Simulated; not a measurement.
**H2F (doublet): correlated methods under varied settings at distance H1–H2 along a hydrogen transfer = 0.693 Å**

Aim: run H2F (doublet) at one geometry under a spread of methods and options, and see what each costs and gives.

The runs use an electronic-structure code, Gaussian basis; the settings change from run to run.

8 further runs of the same task are left out: 1 for a mislabelled method, 6 that didn't finish, 1 set aside as unsound or not needed.

### 1 The geometry

The geometry derives from fragments relaxed apart (PBE0/def2-TZVP) and kept rigid, so it is no stationary point. A hydrogen atom is moved between rigid fragments.

3 atoms, charge 0, spin multiplicity 2.

Atoms are counted from 1 here; the program's logs count them from 0.

Bond lengths: H1–H2 0.693 Å.

### 2 MP2 on ROHF/def2-TZVP

The input, in.yaml:

```yaml
crystal:
  periodic: [false, false, false]
  atoms:
    - {symbol: H, position_ang: [0.000000, 0.000000, -0.943000]}
    - {symbol: H, position_ang: [0.000000, 0.000000, -0.250000]}
    - {symbol: F, position_ang: [0.000000, 0.000000, 1.193000]}
basis:
  gaussian: {orbitals: def2-TZVP}
magnetization: {spin_polarized: false, initial_magnetization: 1}
correlation: {method: mp2, electrons: all}
output: {forces: true}
```

Command:

```
> dft run in.yaml --threads 1 --pin off --events-out ev --progress --plain --max-ram 2393MiB
```

Standard output:

```text
Functional definition: HF
  name "HF"
  cite "Fock, Z. Phys. 61, 126 (1930) doi:10.1007/BF01340294"
  parent pbe
  exchange = exact_x
  correlation = 0
303 factors; integrals over basis functions are off by at most 1.6e-3 eV
mean field evaluation 1: about -2732.1566 eV, gradient 2.0e1 eV
mean field evaluation 2: about -2732.1580 eV, gradient 2.0e1 eV
mean field evaluation 4: about -2734.5795 eV, gradient 8.0e0 eV
mean field evaluation 8: about -2735.1106 eV, gradient 1.1e-1 eV
mean field evaluation 16: about -2734.6605 eV, gradient 2.0e-1 eV
mean field evaluation 32: about -2734.9752 eV, gradient 8.4e-1 eV
mean field -2735.11045538 eV, -100.5134553108 hartree, gradient 2.8e-6 eV, S^2 0.750000; 7 other end points of the search recorded, 0 dependent functions left out
mean field evaluation 64: about -2733.0123 eV, gradient 1.5e1 eV
mean field evaluation 96: about -2735.2760 eV, gradient 8.8e-1 eV
reference -2735.11045538 eV, -100.5134553108 hartree; 6, 5 occupied and 37, 38 virtual orbitals, 303 factors
second order -6.98946292 eV of doubles, -0.11810997 eV of singles
the calculation of the forces begins
Total energy: -2742.21802827 eV, -100.7746537969 hartree
Atom 0 at     0.000000     0.000000    -0.943000 Å, force     0.000000     0.000000    -2.665854 eV/Å
Atom 1 at     0.000000     0.000000    -0.250000 Å, force    -0.000000    -0.000000     1.917206 eV/Å
Atom 2 at     0.000000     0.000000     1.193000 Å, force     0.000000     0.000000     0.748647 eV/Å
Dipole moment:    -0.000000    -0.000000    -0.117621 e Å
```

Wall time 0.45 s (1 thread of Arm Neoverse V2, shared host).

### 3 CCSD/6-31G

in.yaml: that of step 2 with these lines changed.

```diff
@@ -7,5 +7,5 @@
 basis:
-  gaussian: {orbitals: def2-TZVP}
+  gaussian: {orbitals: 6-31G}
 magnetization: {spin_polarized: false, initial_magnetization: 1}
-correlation: {method: mp2, electrons: all}
-output: {forces: true}
+hamiltonian: {xc: {name: B3LYP}}
+correlation: {method: ccsd, electrons: outside_noble_gas}
```

The command is unchanged.

Standard output:

```text
Functional definition: B3LYP
  name "B3LYP"
  cite "Stephens, Devlin, Chabalowski & Frisch, J. Phys. Chem. 98, 11623 (1994) doi:10.1021/j100096a001"
  cite "Becke, Phys. Rev. A 38, 3098 (1988) doi:10.1103/PhysRevA.38.3098"
  cite "Lee, Yang & Parr, Phys. Rev. B 37, 785 (1988) doi:10.1103/PhysRevB.37.785"
  cite "Vosko, Wilk & Nusair, Can. J. Phys. 58, 1200 (1980) doi:10.1139/p80-159"
  parameter a0 = 0.2
  parameter ax = 0.72
  parameter ac = 0.81
  exchange = (1 - a0 - ax)*slater_x + ax*b88_x + a0*exact_x
  correlation = (1 - ac)*vwn_rpa_c + ac*lyp_c
139 factors; integrals over basis functions are off by at most 1.5e-3 eV
mean field evaluation 1: about -2744.7423 eV, gradient 1.4e1 eV
mean field evaluation 2: about -2744.7375 eV, gradient 1.4e1 eV
mean field evaluation 4: about -2745.2299 eV, gradient 1.2e0 eV
mean field evaluation 8: about -2745.2363 eV, gradient 1.9e-2 eV
mean field evaluation 16: about -2744.8151 eV, gradient 5.0e0 eV
mean field -2745.23625285 eV, -100.8855715043 hartree, gradient 8.4e-7 eV, S^2 0.750000; 2 other end points of the search recorded, 0 dependent functions left out
mean field evaluation 32: about -2733.7407 eV, gradient 6.7e-4 eV
1 core orbitals not correlated: weight in the atoms' cores, before any rotation towards them, 1.000 or more for the frozen orbitals, at most 0.000 for the correlated occupied ones
reference -2733.24210797 eV, -100.4447948100 hartree; 5, 4 occupied and 7, 8 virtual orbitals, 139 factors
second order -3.16379937 eV of doubles, -0.28979795 eV of singles
cycle   1  -3.47561973 eV  change   -1.9e-2 eV  update   3.8e-2
cycle   2  -3.58260444 eV  change   -1.1e-1 eV  update   1.4e-2
cycle   3  -3.61623666 eV  change   -3.4e-2 eV  update   5.3e-3
cycle   4  -3.61859142 eV  change   -2.4e-3 eV  update   1.7e-3
cycle   5  -3.61893170 eV  change   -3.4e-4 eV  update   5.0e-4
cycle   6  -3.61897551 eV  change   -4.4e-5 eV  update   1.8e-4
cycle   7  -3.61893952 eV  change    3.6e-5 eV  update   9.1e-5
cycle   8  -3.61890439 eV  change    3.5e-5 eV  update   3.9e-5
cycle   9  -3.61889740 eV  change    7.0e-6 eV  update   1.3e-5
cycle  10  -3.61889760 eV  change   -2.0e-7 eV  update   3.7e-6
Total energy: -2736.86100557 eV, -100.5777868438 hartree
```

Wall time 0.42 s (1 thread of Arm Neoverse V2, shared host).

From the report: correlation -3.6189 eV; T1 0.024; largest double amplitude 0.06. The orbitals are Kohn-Sham ones, so correlation energy and T1 don't compare with those on Hartree-Fock orbitals.

### 4 BCCD(T) on ROHF/6-31G

in.yaml: that of step 3 with these lines changed.

```diff
@@ -9,3 +9,3 @@
 magnetization: {spin_polarized: false, initial_magnetization: 1}
-hamiltonian: {xc: {name: B3LYP}}
-correlation: {method: ccsd, electrons: outside_noble_gas}
+correlation: {method: bccd_t, electrons: outside_noble_gas, diis_vectors: 2}
+output: {forces: true}
```

Launched as before.

Standard output:

```text
Functional definition: HF
  name "HF"
  cite "Fock, Z. Phys. 61, 126 (1930) doi:10.1007/BF01340294"
  parent pbe
  exchange = exact_x
  correlation = 0
139 factors; integrals over basis functions are off by at most 1.5e-3 eV
mean field evaluation 1: about -2730.4959 eV, gradient 1.9e1 eV
mean field evaluation 2: about -2730.4960 eV, gradient 1.9e1 eV
mean field evaluation 4: about -2733.1876 eV, gradient 7.9e0 eV
mean field evaluation 8: about -2733.6633 eV, gradient 2.3e-1 eV
mean field evaluation 16: about -2733.6169 eV, gradient 3.6e0 eV
mean field evaluation 32: about -2733.6107 eV, gradient 3.4e0 eV
mean field evaluation 64: about -2733.2512 eV, gradient 2.8e-3 eV
mean field evaluation 96: about -2733.2520 eV, gradient 6.4e-2 eV
mean field -2733.66426171 eV, -100.4603086735 hartree, gradient 9.3e-6 eV, S^2 0.750000; 7 other end points of the search recorded, 0 dependent functions left out
mean field evaluation 128: about -2733.0120 eV, gradient 1.0e1 eV
mean field evaluation 160: about -2733.2701 eV, gradient 2.7e-1 eV
determinant -2733.66426171 eV, -100.4603086735 hartree, with singles and doubles -2736.88169267 eV, -100.5785470804 hartree
determinant -2733.25117162 eV, -100.4451278928 hartree, with singles and doubles -2736.20742247 eV, -100.5537681078 hartree
1 core orbitals not correlated: weight in the atoms' cores, before any rotation towards them, 1.000 or more for the frozen orbitals, at most 0.000 for the correlated occupied ones
reference -2733.66426171 eV, -100.4603086735 hartree; 5, 4 occupied and 7, 8 virtual orbitals, 139 factors
second order -2.76782740 eV of doubles, -0.03772100 eV of singles
cycle   1  -3.21233533 eV  change    5.1e-3 eV  update   6.3e-3
cycle   2  -3.21262236 eV  change   -2.9e-4 eV  update   2.2e-3
cycle   3  -3.21088880 eV  change    1.7e-3 eV  update   1.2e-3
cycle   4  -3.21090684 eV  change   -1.8e-5 eV  update   5.0e-4
cycle   5  -3.21099031 eV  change   -8.3e-5 eV  update   2.4e-4
cycle   6  -3.21111747 eV  change   -1.3e-4 eV  update   1.2e-4
cycle   7  -3.21115797 eV  change   -4.0e-5 eV  update   4.9e-5
cycle   8  -3.21121324 eV  change   -5.5e-5 eV  update   2.6e-5
cycle   9  -3.21121927 eV  change   -6.0e-6 eV  update   9.7e-6
cycle  10  -3.21122369 eV  change   -4.4e-6 eV  update   5.7e-6
cycle  11  -3.21122421 eV  change   -5.2e-7 eV  update   2.2e-6
cycle  12  -3.21122407 eV  change    1.4e-7 eV  update   6.6e-7
cycle  13  -3.21122369 eV  change    3.8e-7 eV  update   4.3e-7
cycle  14  -3.21122350 eV  change    1.8e-7 eV  update   1.7e-7
perturbative correction -0.02709824 eV, -0.0009958421 hartree
the calculation of the forces begins
Total energy: -2736.90258345 eV, -100.5793148028 hartree
Atom 0 at     0.000000     0.000000    -0.943000 Å, force     0.000000    -0.000000    -3.088130 eV/Å
Atom 1 at     0.000000     0.000000    -0.250000 Å, force     0.000000    -0.000000     1.843828 eV/Å
Atom 2 at     0.000000     0.000000     1.193000 Å, force    -0.000000     0.000000     1.244302 eV/Å
Dipole moment:    -0.000000    -0.000000    -0.116861 e Å
```

Run time: 0.36 s. Hardware: 1 thread of Arm Neoverse V2, shared host.

From the report: correlation -3.2383 eV; largest double amplitude 0.05.

### 5 All runs side by side

Where basis and cores are those of an earlier FCI/6-31G run (-2736.9096 eV), and the state is the same kind, the miss against it is given.

```tsv
level	correlated	functions	energy (eV)	from FCI (meV)	time
MP2 on ROHF/def2-TZVP	all	43	-2742.2180		0.45 s
CCSD/6-31G (on B3LYP orbitals)	outside noble gas	13	-2736.8610	48.6	0.42 s
BCCD(T) on ROHF/6-31G	outside noble gas	13	-2736.9026	7.0	0.36 s
```

### 6 Results

| quantity | value |
| --- | --- |
| runs | 3 |
| quickest | BCCD(T) on ROHF/6-31G, 0.36 s |
| slowest | MP2 on ROHF/def2-TZVP, 0.45 s |

Total energies in different bases, with other cores or another treatment of relativity can't be set against each other. The times lie within a factor of two. Among the correlated runs with a miss given, it spans +7 to +49 meV. Cores frozen from Kohn-Sham orbitals shift the total energy.
